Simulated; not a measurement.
**The cluster Si₃H₆−: geometry, orbitals and charge**

Aim: characterise the cluster Si₃H₆− as a doublet: its structure, frontier levels and distribution of charge and spin.

Computed with an electronic-structure code, Gaussian basis. Level: UKS PBE0-D4/def2-TZVPD.

Plan: a search for the lowest solution at PBE0-D4/def2-SVP; a single point at PBE0-D4/def2-TZVPD.

### 1 The relaxed structure

The doublet was relaxed beforehand with PBE0-D4/def2-TZVPD. At that level it is the lowest of the isomers that a small search found.

9 atoms, charge -1, spin multiplicity 2.

Atoms are counted from 1 here; the program's logs count them from 0.

Bond lengths: Si1–Si3 2.343 Å, Si1–H5 1.503 Å, Si1–H7 1.505 Å, Si1–H9 1.507 Å, Si2–Si3 2.317 Å, Si2–H4 1.514 Å, Si2–H8 1.517 Å, Si3–H6 1.523 Å. Angles: Si3–Si1–H5 112.1°, Si3–Si1–H7 119.4°, Si3–Si1–H9 112.8°, H5–Si1–H7 104.1°, H5–Si1–H9 103.6°, H7–Si1–H9 103.1°, Si3–Si2–H4 108.9°, Si3–Si2–H8 110.5°, H4–Si2–H8 101.2°, Si1–Si3–Si2 99.8°, Si1–Si3–H6 97.8°, Si2–Si3–H6 102.0°.

As a file:

```csv
atom,x (Å),y (Å),z (Å)
Si1,-1.29942,0.40519,-0.84088
Si2,1.45011,-1.06391,0.88719
Si3,0.51030,1.02048,0.51497
H4,0.61610,-1.80054,1.91444
H5,-2.26222,-0.49815,-0.12310
H6,1.40682,1.58184,-0.58031
H7,-1.04045,-0.29636,-2.14644
H8,2.77090,-0.92832,1.62122
H9,-2.15214,1.57977,-1.24710
```

The ion is computed in the gas phase, without counter-ions or solvent.

Bonds by kind at the end (by distance):

```
 bond  count  shortest (Å)  longest (Å)
Si–Si      2         2.317        2.343
 H–Si      6         1.503        1.523
```

### 2 Searching for the lowest solution, PBE0-D4/def2-SVP

start.molden holds the orbitals of an earlier run on this state, given as this run's starting guess.

in.yaml reads:

```yaml
crystal:
  periodic: [false, false, false]
  atoms:
    - {symbol: Si, position_ang: [-1.299416, 0.405191, -0.840880]}
    - {symbol: Si, position_ang: [1.450110, -1.063909, 0.887190]}
    - {symbol: Si, position_ang: [0.510302, 1.020478, 0.514971]}
    - {symbol: H, position_ang: [0.616101, -1.800537, 1.914439]}
    - {symbol: H, position_ang: [-2.262217, -0.498153, -0.123104]}
    - {symbol: H, position_ang: [1.406822, 1.581844, -0.580310]}
    - {symbol: H, position_ang: [-1.040455, -0.296362, -2.146441]}
    - {symbol: H, position_ang: [2.770899, -0.928316, 1.621224]}
    - {symbol: H, position_ang: [-2.152145, 1.579765, -1.247099]}
basis:
  gaussian: {orbitals: def2-SVP, initial_orbitals: start.molden}
total_charge: -1
magnetization: {spin_polarized: true, initial_magnetization: 1}
hamiltonian: {xc: pbe0, dispersion: d4}
output: {orbitals: {seedname: orbitals}}
```

Run with:

```sh
> dft run in.yaml --threads 4 --pin off --events-out ev --progress --plain --max-ram 3916MiB
```

Log:

```text
Functional definition: PBE0
  name "PBE0"
  cite "Adamo & Barone, J. Chem. Phys. 110, 6158 (1999) doi:10.1063/1.478522"
  cite "Perdew, Burke & Ernzerhof, Phys. Rev. Lett. 77, 3865 (1996) doi:10.1103/PhysRevLett.77.3865"
  parent pbe
  parameter a = 0.25
  parameter kappa = 0.804
  parameter beta = 0.06672455060314922
  exchange = (1 - a)*pbe_x(kappa = kappa, mu = beta*pi^2/3) + a*exact_x
  correlation = pbe_c(beta = beta)
813 factors; integrals over basis functions are off by at most 1.1e-3 eV
mean field evaluation 1: about -23624.8765 eV, gradient 7.5e1 eV
mean field evaluation 2: about -23650.4764 eV, gradient 4.5e1 eV
mean field evaluation 4: about -23702.1729 eV, gradient 1.6e1 eV
mean field evaluation 8: about -23712.5676 eV, gradient 1.4e-1 eV
mean field evaluation 16: about -23712.5451 eV, gradient 6.4e-1 eV
mean field -23712.56801345 eV, -871.4208015383 hartree, gradient 1.1e-5 eV, S^2 0.760490; 1 other end points of the search recorded, 0 dependent functions left out
reference -23712.56804462 eV, -871.4208026838 hartree; 25, 24 occupied and 59, 60 virtual orbitals, 813 factors
Total energy: -23712.81684419 eV, -871.4299458996 hartree
```

Wall time 2.3 s (4 threads of Arm Neoverse V2, shared host).

From the report: HOMO -0.21 eV, LUMO 2.44 eV (over both spins); ⟨S²⟩ 0.760 (pure: 0.75).

### 3 Single point, PBE0-D4/def2-TZVPD

in.yaml: that of step 2 with these lines changed.

```diff
@@ -13,3 +13,3 @@
 basis:
-  gaussian: {orbitals: def2-SVP, initial_orbitals: start.molden}
+  gaussian: {orbitals: def2-TZVPD, initial_orbitals: start.molden}
 total_charge: -1
@@ -17,2 +17,3 @@
 hamiltonian: {xc: pbe0, dispersion: d4}
+scf: {omitted_lower_state_checks: [starts]}
 output: {orbitals: {seedname: orbitals}}
```

The command is unchanged.

Log:

```text
Functional definition: PBE0
  name "PBE0"
  cite "Adamo & Barone, J. Chem. Phys. 110, 6158 (1999) doi:10.1063/1.478522"
  cite "Perdew, Burke & Ernzerhof, Phys. Rev. Lett. 77, 3865 (1996) doi:10.1103/PhysRevLett.77.3865"
  parent pbe
  parameter a = 0.25
  parameter kappa = 0.804
  parameter beta = 0.06672455060314922
  exchange = (1 - a)*pbe_x(kappa = kappa, mu = beta*pi^2/3) + a*exact_x
  correlation = pbe_c(beta = beta)
these checks for a lower state are left out or cut short: starts
1194 factors; their error is unknown
mean field evaluation 1: about -23719.1024 eV, gradient 7.6e1 eV
mean field evaluation 2: about -23720.8187 eV, gradient 2.5e0 eV
mean field evaluation 4: about -23720.9058 eV, gradient 1.0e-1 eV
mean field evaluation 8: about -23720.9060 eV, gradient 1.9e-5 eV
mean field -23720.90603801 eV, -871.7272182892 hartree, gradient 1.9e-5 eV, S^2 0.764769; 0 other end points of the search recorded, 0 dependent functions left out
reference -23720.90608527 eV, -871.7272200261 hartree; 25, 24 occupied and 158, 159 virtual orbitals, 1194 factors
Total energy: -23721.15488485 eV, -871.7363632419 hartree
Checks for a lower state left out: starts
```

It took 4.1 s on 4 threads of Arm Neoverse V2, shared host.

From the report: HOMO -0.48 eV, LUMO 2.08 eV (over both spins); ⟨S²⟩ 0.765 (pure: 0.75).

Mulliken charges, from this run's orbitals:

| atom | value (e) |
| --- | --- |
| Si1 | -0.04 |
| Si2 | -0.28 |
| Si3 | -0.36 |
| H4 | -0.04 |
| H5 | -0.05 |
| H6 | -0.05 |
| H7 | -0.05 |
| H8 | -0.05 |
| H9 | -0.08 |

Mulliken spin populations:

```csv
atom,value (e)
Si1,0.01
Si2,0.62
Si3,0.32
H4,0.01
H5,0.00
H6,0.01
H7,0.01
H8,0.01
H9,0.00
```

Largest Mayer bond orders: Si2–Si3 1.20; Si2–H4 0.99; Si3–H6 0.98; Si2–H8 0.96; Si1–Si3 0.96; Si1–H5 0.94; Si1–H9 0.92; Si1–H7 0.92.

### 4 Summary of results

| quantity | value |
| --- | --- |
| point group | C1 |
| commonest bond, hydrogen aside | Si–Si, 2 of mean length 2.330 Å |
| HOMO, LUMO at PBE0-D4/def2-TZVPD (over both spins) | -0.48, 2.08 eV |
| ⟨S²⟩ | 0.765 |

No usable vibrations, so a minimum isn't proven. Whether this spin is the lowest isn't tested here. The point group is read from a loosely relaxed geometry; soft torsions can leave it below the true symmetry.
